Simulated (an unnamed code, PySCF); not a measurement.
Zinc-blende AlAs: properties by level of theory

Reference values: lattice constant a 5.649 Å (measured, static lattice: zero-point anharmonic expansion removed; as tabulated in Mejia-Rodriguez and Trickey (2018), arXiv:1807.09216); bulk modulus 75 GPa (measured, 0 K value with the zero-point phonon effect removed; as tabulated in Mejia-Rodriguez and Trickey (2018), arXiv:1807.09216); cohesive energy 3.82 eV/atom (measured, static lattice: zero-point vibration energy added, our sources range from 3.82 to 4.00; as tabulated in Mejia-Rodriguez and Trickey (2018), arXiv:1807.09216).

```csv
level (code),lattice parameter a (Å),bulk modulus B0 (GPa),cohesive energy (eV/atom)
BLYP (unnamed code),5.796,59.5,…
HSE06 (unnamed code),5.682,…,…
MP2 (PySCF),5.620,82.1,4.19
```

Q: Fill in the missing entries.

A: 
- BLYP (unnamed code), cohesive energy (eV/atom): 3.25
- HSE06 (unnamed code), bulk modulus B0 (GPa): 75.8
- HSE06 (unnamed code), cohesive energy (eV/atom): 3.71

Differences from the reference values (errors of the level alone only where the reference is corrected to a static lattice):

```
level  lattice constant a (%)  bulk modulus (%)
-----  ----------------------  ----------------
BLYP                    +2.60               -21
HSE06                   +0.58              +1.1
MP2                     -0.51              +9.5
```

Nearest: lattice constant a, MP2 or HSE06; bulk modulus, not ranked (one source).

The unnamed code's density-functional and Hartree–Fock values are scalar-relativistic unless marked +SOC, with PAW data made under PBE.

Differences are worked out from the printed values.

Free atoms are spin-polarised, in the lowest state found; at levels without +SOC their spin–orbit coupling is left out.

Static lattice: no zero-point or thermal effects.
